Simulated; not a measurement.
# SiNH₃ (triplet): HSE06, B2PLYP, RPA-PBE over a scan of the distance N1–H4 along a hydrogen transfer, cc-pVDZ, part 2 of 3

Gaussian basis; cc-pVDZ, all electrons in the functionals, frozen cores in the correlation of double hybrids and RPA. The steps go on from the part before.

**11. B2PLYP, 0.942 Å**

in.yaml

```yaml
crystal:
  periodic: [false, false, false]
  atoms:
    - {symbol: N, position_ang: [-1.763883, -0.012635, -0.019666]}
    - {symbol: H, position_ang: [-2.061163, 0.955198, -0.019665]}
    - {symbol: H, position_ang: [-2.061162, -0.414934, 0.860594]}
    - {symbol: H, position_ang: [-0.821883, -0.012635, -0.019666]}
    - {symbol: Si, position_ang: [1.057117, -0.012634, -0.019666]}
basis:
  gaussian: {orbitals: cc-pVDZ}
magnetization: {spin_polarized: true, initial_magnetization: 2}
hamiltonian: {xc: {name: B2PLYP}}
correlation: {electrons: outside_noble_gas}
```

Launch:

```console
dft run in.yaml --threads 1 --pin off --events-out ev --progress --plain --max-ram 2393MiB
```

Log (excerpt; [...] marks lines left out):

```text
Functional definition: B2PLYP
  name "B2PLYP"
  cite "Grimme, J. Chem. Phys. 124, 034108 (2006) doi:10.1063/1.2148954"
  cite "Becke, Phys. Rev. A 38, 3098 (1988) doi:10.1103/PhysRevA.38.3098"
  cite "Lee, Yang & Parr, Phys. Rev. B 37, 785 (1988) doi:10.1103/PhysRevB.37.785"
[...]
449 factors; integrals over basis functions are off by at most 1.1e-3 eV
[...]
mean field -9405.41334575 eV, -345.6425652382 hartree, gradient 2.8e-6 eV, S^2 2.007053; 4 other end points of the search recorded, 0 dependent functions left out
6 core orbitals not correlated: weight in the atoms' cores, before any rotation towards them, 1.000 or more for the frozen orbitals, at most 0.000 for the correlated occupied ones
reference -9405.41346347 eV, -345.6425695642 hartree; 7, 5 occupied and 34, 36 virtual orbitals, 449 factors
second order -7.91930273 eV of doubles, -0.00000000 eV of singles
Total energy: -9407.55167521 eV, -345.7211473963 hartree
```

Run time: 2.5 s. Hardware: 1 thread of Arm Neoverse V1, shared host.

From the report: ⟨S²⟩ of the determinant 2.007 (pure triplet: 2.00).

**12. B2PLYP, 1.012 Å**

in.yaml

```yaml
crystal:
  periodic: [false, false, false]
  atoms:
    - {symbol: N, position_ang: [-1.765457, -0.012635, -0.019666]}
    - {symbol: H, position_ang: [-2.062737, 0.955198, -0.019665]}
    - {symbol: H, position_ang: [-2.062737, -0.414934, 0.860594]}
    - {symbol: H, position_ang: [-0.752997, -0.012635, -0.019666]}
    - {symbol: Si, position_ang: [1.055543, -0.012634, -0.019666]}
basis:
  gaussian: {orbitals: cc-pVDZ}
magnetization: {spin_polarized: true, initial_magnetization: 2}
hamiltonian: {xc: {name: B2PLYP}}
correlation: {electrons: outside_noble_gas}
```

The command is unchanged.

Log (excerpt; [...] marks lines left out):

```text
Functional definition: B2PLYP
  name "B2PLYP"
  cite "Grimme, J. Chem. Phys. 124, 034108 (2006) doi:10.1063/1.2148954"
  cite "Becke, Phys. Rev. A 38, 3098 (1988) doi:10.1103/PhysRevA.38.3098"
  cite "Lee, Yang & Parr, Phys. Rev. B 37, 785 (1988) doi:10.1103/PhysRevB.37.785"
[...]
449 factors; integrals over basis functions are off by at most 1.3e-3 eV
[...]
mean field -9405.48981854 eV, -345.6453755614 hartree, gradient 9.9e-7 eV, S^2 2.007388; 4 other end points of the search recorded, 0 dependent functions left out
6 core orbitals not correlated: weight in the atoms' cores, before any rotation towards them, 1.000 or more for the frozen orbitals, at most 0.000 for the correlated occupied ones
reference -9405.48993587 eV, -345.6453798732 hartree; 7, 5 occupied and 34, 36 virtual orbitals, 449 factors
second order -8.04374308 eV of doubles, -0.00000000 eV of singles
Total energy: -9407.66174650 eV, -345.7251924418 hartree
```

Wall time 2.8 s (1 thread of Arm Neoverse V1, shared host).

From the report: ⟨S²⟩ of the determinant 2.007 (pure triplet: 2.00).

**13. B2PLYP, 1.065 Å**

in.yaml

```yaml
crystal:
  periodic: [false, false, false]
  atoms:
    - {symbol: N, position_ang: [-1.766631, -0.012635, -0.019666]}
    - {symbol: H, position_ang: [-2.063911, 0.955198, -0.019665]}
    - {symbol: H, position_ang: [-2.063910, -0.414934, 0.860594]}
    - {symbol: H, position_ang: [-0.701631, -0.012635, -0.019666]}
    - {symbol: Si, position_ang: [1.054369, -0.012634, -0.019666]}
basis:
  gaussian: {orbitals: cc-pVDZ}
magnetization: {spin_polarized: true, initial_magnetization: 2}
hamiltonian: {xc: {name: B2PLYP}}
correlation: {electrons: outside_noble_gas}
```

Launched as before.

Log (excerpt; [...] marks lines left out):

```text
Functional definition: B2PLYP
  name "B2PLYP"
  cite "Grimme, J. Chem. Phys. 124, 034108 (2006) doi:10.1063/1.2148954"
  cite "Becke, Phys. Rev. A 38, 3098 (1988) doi:10.1103/PhysRevA.38.3098"
  cite "Lee, Yang & Parr, Phys. Rev. B 37, 785 (1988) doi:10.1103/PhysRevB.37.785"
[...]
450 factors; integrals over basis functions are off by at most 1.2e-3 eV
[...]
mean field -9405.38525778 eV, -345.6415330243 hartree, gradient 2.0e-6 eV, S^2 2.007750; 5 other end points of the search recorded, 0 dependent functions left out
6 core orbitals not correlated: weight in the atoms' cores, before any rotation towards them, 1.000 or more for the frozen orbitals, at most 0.000 for the correlated occupied ones
reference -9405.38537475 eV, -345.6415373230 hartree; 7, 5 occupied and 34, 36 virtual orbitals, 450 factors
second order -8.14333245 eV of doubles, -0.00000000 eV of singles
Total energy: -9407.58407451 eV, -345.7223380489 hartree
```

It took 3.2 s on 1 thread of Arm Neoverse V1, shared host.

From the report: ⟨S²⟩ of the determinant 2.008 (pure triplet: 2.00).

From 1.012 Å: +0.078 eV.

**14. B2PLYP, 1.118 Å**

in.yaml

```yaml
crystal:
  periodic: [false, false, false]
  atoms:
    - {symbol: N, position_ang: [-1.767815, -0.012635, -0.019666]}
    - {symbol: H, position_ang: [-2.065095, 0.955198, -0.019665]}
    - {symbol: H, position_ang: [-2.065094, -0.414934, 0.860594]}
    - {symbol: H, position_ang: [-0.649815, -0.012635, -0.019666]}
    - {symbol: Si, position_ang: [1.053185, -0.012634, -0.019666]}
basis:
  gaussian: {orbitals: cc-pVDZ}
magnetization: {spin_polarized: true, initial_magnetization: 2}
hamiltonian: {xc: {name: B2PLYP}}
correlation: {electrons: outside_noble_gas}
```

The command is unchanged.

Log (excerpt; [...] marks lines left out):

```text
Functional definition: B2PLYP
  name "B2PLYP"
  cite "Grimme, J. Chem. Phys. 124, 034108 (2006) doi:10.1063/1.2148954"
  cite "Becke, Phys. Rev. A 38, 3098 (1988) doi:10.1103/PhysRevA.38.3098"
  cite "Lee, Yang & Parr, Phys. Rev. B 37, 785 (1988) doi:10.1103/PhysRevB.37.785"
[...]
450 factors; integrals over basis functions are off by at most 1.2e-3 eV
[...]
mean field -9405.18240874 eV, -345.6340784596 hartree, gradient 2.7e-6 eV, S^2 2.008382; 6 other end points of the search recorded, 0 dependent functions left out
6 core orbitals not correlated: weight in the atoms' cores, before any rotation towards them, 1.000 or more for the frozen orbitals, at most 0.000 for the correlated occupied ones
reference -9405.18252530 eV, -345.6340827430 hartree; 7, 5 occupied and 34, 36 virtual orbitals, 450 factors
second order -8.25048165 eV of doubles, -0.00000000 eV of singles
Total energy: -9407.41015534 eV, -345.7159466373 hartree
```

Wall time 3.9 s (1 thread of Arm Neoverse V1, shared host).

From the report: ⟨S²⟩ of the determinant 2.008 (pure triplet: 2.00).

From 1.012 Å: +0.252 eV.

**15. B2PLYP, 1.170 Å**

in.yaml

```yaml
crystal:
  periodic: [false, false, false]
  atoms:
    - {symbol: N, position_ang: [-1.768977, -0.012635, -0.019666]}
    - {symbol: H, position_ang: [-2.066257, 0.955198, -0.019665]}
    - {symbol: H, position_ang: [-2.066256, -0.414934, 0.860594]}
    - {symbol: H, position_ang: [-0.598977, -0.012635, -0.019666]}
    - {symbol: Si, position_ang: [1.052023, -0.012634, -0.019666]}
basis:
  gaussian: {orbitals: cc-pVDZ}
magnetization: {spin_polarized: true, initial_magnetization: 2}
hamiltonian: {xc: {name: B2PLYP}}
correlation: {electrons: outside_noble_gas}
```

Launched as before.

Log (excerpt; [...] marks lines left out):

```text
Functional definition: B2PLYP
  name "B2PLYP"
  cite "Grimme, J. Chem. Phys. 124, 034108 (2006) doi:10.1063/1.2148954"
  cite "Becke, Phys. Rev. A 38, 3098 (1988) doi:10.1103/PhysRevA.38.3098"
  cite "Lee, Yang & Parr, Phys. Rev. B 37, 785 (1988) doi:10.1103/PhysRevB.37.785"
[...]
451 factors; integrals over basis functions are off by at most 1.1e-3 eV
[...]
mean field -9404.91427370 eV, -345.6242246788 hartree, gradient 3.0e-6 eV, S^2 2.009702; 6 other end points of the search recorded, 0 dependent functions left out
6 core orbitals not correlated: weight in the atoms' cores, before any rotation towards them, 1.000 or more for the frozen orbitals, at most 0.000 for the correlated occupied ones
reference -9404.91438982 eV, -345.6242289459 hartree; 7, 5 occupied and 34, 36 virtual orbitals, 451 factors
second order -8.36304195 eV of doubles, -0.00000000 eV of singles
Total energy: -9407.17241114 eV, -345.7072096991 hartree
```

Run time: 4.1 s. Hardware: 1 thread of Arm Neoverse V1, shared host.

From the report: ⟨S²⟩ of the determinant 2.010 (pure triplet: 2.00).

From 1.012 Å: +0.489 eV.

**16. B2PLYP, 1.223 Å**

in.yaml

```yaml
crystal:
  periodic: [false, false, false]
  atoms:
    - {symbol: N, position_ang: [-1.770161, -0.012635, -0.019666]}
    - {symbol: H, position_ang: [-2.067441, 0.955198, -0.019665]}
    - {symbol: H, position_ang: [-2.067440, -0.414934, 0.860594]}
    - {symbol: H, position_ang: [-0.547161, -0.012635, -0.019666]}
    - {symbol: Si, position_ang: [1.050839, -0.012634, -0.019666]}
basis:
  gaussian: {orbitals: cc-pVDZ}
magnetization: {spin_polarized: true, initial_magnetization: 2}
hamiltonian: {xc: {name: B2PLYP}}
correlation: {electrons: outside_noble_gas}
```

Same command.

Log (excerpt; [...] marks lines left out):

```text
Functional definition: B2PLYP
  name "B2PLYP"
  cite "Grimme, J. Chem. Phys. 124, 034108 (2006) doi:10.1063/1.2148954"
  cite "Becke, Phys. Rev. A 38, 3098 (1988) doi:10.1103/PhysRevA.38.3098"
  cite "Lee, Yang & Parr, Phys. Rev. B 37, 785 (1988) doi:10.1103/PhysRevB.37.785"
[...]
451 factors; integrals over basis functions are off by at most 1.1e-3 eV
[...]
mean field -9404.58944806 eV, -345.6122875565 hartree, gradient 2.3e-6 eV, S^2 2.013094; 6 other end points of the search recorded, 0 dependent functions left out
6 core orbitals not correlated: weight in the atoms' cores, before any rotation towards them, 1.000 or more for the frozen orbitals, at most 0.000 for the correlated occupied ones
reference -9404.58956376 eV, -345.6122918083 hartree; 7, 5 occupied and 34, 36 virtual orbitals, 451 factors
second order -8.48642083 eV of doubles, -0.00000000 eV of singles
Total energy: -9406.88089738 eV, -345.6964967658 hartree
```

Run time: 4.8 s. Hardware: 1 thread of Arm Neoverse V1, shared host.

From the report: ⟨S²⟩ of the determinant 2.013 (pure triplet: 2.00).

From 1.012 Å: +0.781 eV.

**17. B2PLYP, 1.276 Å**

in.yaml

```yaml
crystal:
  periodic: [false, false, false]
  atoms:
    - {symbol: N, position_ang: [-1.771345, -0.012635, -0.019666]}
    - {symbol: H, position_ang: [-2.068625, 0.955198, -0.019665]}
    - {symbol: H, position_ang: [-2.068624, -0.414934, 0.860594]}
    - {symbol: H, position_ang: [-0.495345, -0.012635, -0.019666]}
    - {symbol: Si, position_ang: [1.049655, -0.012634, -0.019666]}
basis:
  gaussian: {orbitals: cc-pVDZ}
magnetization: {spin_polarized: true, initial_magnetization: 2}
hamiltonian: {xc: {name: B2PLYP}}
correlation: {electrons: outside_noble_gas}
```

The command is unchanged.

Log (excerpt; [...] marks lines left out):

```text
Functional definition: B2PLYP
  name "B2PLYP"
  cite "Grimme, J. Chem. Phys. 124, 034108 (2006) doi:10.1063/1.2148954"
  cite "Becke, Phys. Rev. A 38, 3098 (1988) doi:10.1103/PhysRevA.38.3098"
  cite "Lee, Yang & Parr, Phys. Rev. B 37, 785 (1988) doi:10.1103/PhysRevB.37.785"
[...]
451 factors; integrals over basis functions are off by at most 1.2e-3 eV
[...]
mean field -9404.22650209 eV, -345.5989495381 hartree, gradient 2.4e-6 eV, S^2 2.022647; 12 other end points of the search recorded, 0 dependent functions left out
6 core orbitals not correlated: weight in the atoms' cores, before any rotation towards them, 1.000 or more for the frozen orbitals, at most 0.000 for the correlated occupied ones
reference -9404.22661751 eV, -345.5989537797 hartree; 7, 5 occupied and 34, 36 virtual orbitals, 451 factors
second order -8.61727113 eV of doubles, -0.00000000 eV of singles
Total energy: -9406.55328071 eV, -345.6844570754 hartree
```

It took 10 s on 1 thread of Arm Neoverse V1, shared host.

From the report: ⟨S²⟩ of the determinant 2.023 (pure triplet: 2.00).

From 1.012 Å: +1.108 eV.

**18. B2PLYP, 1.328 Å**

in.yaml

```yaml
crystal:
  periodic: [false, false, false]
  atoms:
    - {symbol: N, position_ang: [-1.772507, -0.012635, -0.019666]}
    - {symbol: H, position_ang: [-2.069787, 0.955198, -0.019665]}
    - {symbol: H, position_ang: [-2.069786, -0.414934, 0.860594]}
    - {symbol: H, position_ang: [-0.444507, -0.012635, -0.019666]}
    - {symbol: Si, position_ang: [1.048493, -0.012634, -0.019666]}
basis:
  gaussian: {orbitals: cc-pVDZ}
magnetization: {spin_polarized: true, initial_magnetization: 2}
hamiltonian: {xc: {name: B2PLYP}}
correlation: {electrons: outside_noble_gas}
```

Launched as before.

Log (excerpt; [...] marks lines left out):

```text
Functional definition: B2PLYP
  name "B2PLYP"
  cite "Grimme, J. Chem. Phys. 124, 034108 (2006) doi:10.1063/1.2148954"
  cite "Becke, Phys. Rev. A 38, 3098 (1988) doi:10.1103/PhysRevA.38.3098"
  cite "Lee, Yang & Parr, Phys. Rev. B 37, 785 (1988) doi:10.1103/PhysRevB.37.785"
[...]
452 factors; integrals over basis functions are off by at most 1.4e-3 eV
[...]
mean field -9403.99045103 eV, -345.5902748217 hartree, gradient 6.1e-6 eV, S^2 2.038835; 6 other end points of the search recorded, 0 dependent functions left out
6 core orbitals not correlated: weight in the atoms' cores, before any rotation towards them, 1.000 or more for the frozen orbitals, at most 0.000 for the correlated occupied ones
reference -9403.99057467 eV, -345.5902793654 hartree; 7, 5 occupied and 34, 36 virtual orbitals, 452 factors
second order -8.29048575 eV of doubles, -0.00000000 eV of singles
Total energy: -9406.22900583 eV, -345.6725401931 hartree
```

It took 7 s on 1 thread of Arm Neoverse V1, shared host.

From the report: ⟨S²⟩ of the determinant 2.039 (pure triplet: 2.00).

From 1.012 Å: +1.433 eV.

**19. B2PLYP, 1.381 Å**

in.yaml

```yaml
crystal:
  periodic: [false, false, false]
  atoms:
    - {symbol: N, position_ang: [-1.773691, -0.012635, -0.019666]}
    - {symbol: H, position_ang: [-2.070971, 0.955198, -0.019665]}
    - {symbol: H, position_ang: [-2.070970, -0.414934, 0.860594]}
    - {symbol: H, position_ang: [-0.392691, -0.012635, -0.019666]}
    - {symbol: Si, position_ang: [1.047309, -0.012634, -0.019666]}
basis:
  gaussian: {orbitals: cc-pVDZ}
magnetization: {spin_polarized: true, initial_magnetization: 2}
hamiltonian: {xc: {name: B2PLYP}}
correlation: {electrons: outside_noble_gas}
```

The command is unchanged.

Log (excerpt; [...] marks lines left out):

```text
Functional definition: B2PLYP
  name "B2PLYP"
  cite "Grimme, J. Chem. Phys. 124, 034108 (2006) doi:10.1063/1.2148954"
  cite "Becke, Phys. Rev. A 38, 3098 (1988) doi:10.1103/PhysRevA.38.3098"
  cite "Lee, Yang & Parr, Phys. Rev. B 37, 785 (1988) doi:10.1103/PhysRevB.37.785"
[...]
453 factors; integrals over basis functions are off by at most 1.1e-3 eV
[...]
mean field -9403.79168479 eV, -345.5829702971 hartree, gradient 5.3e-6 eV, S^2 2.037376; 6 other end points of the search recorded, 0 dependent functions left out
6 core orbitals not correlated: weight in the atoms' cores, before any rotation towards them, 1.000 or more for the frozen orbitals, at most 0.000 for the correlated occupied ones
reference -9403.79180896 eV, -345.5829748603 hartree; 7, 5 occupied and 34, 36 virtual orbitals, 453 factors
second order -8.14607823 eV of doubles, -0.00000000 eV of singles
Total energy: -9405.99125008 eV, -345.6638028307 hartree
```

Wall time 6 s (1 thread of Arm Neoverse V1, shared host).

From the report: ⟨S²⟩ of the determinant 2.037 (pure triplet: 2.00).

From 1.012 Å: +1.670 eV.

(Continued in part 3 of 3.)
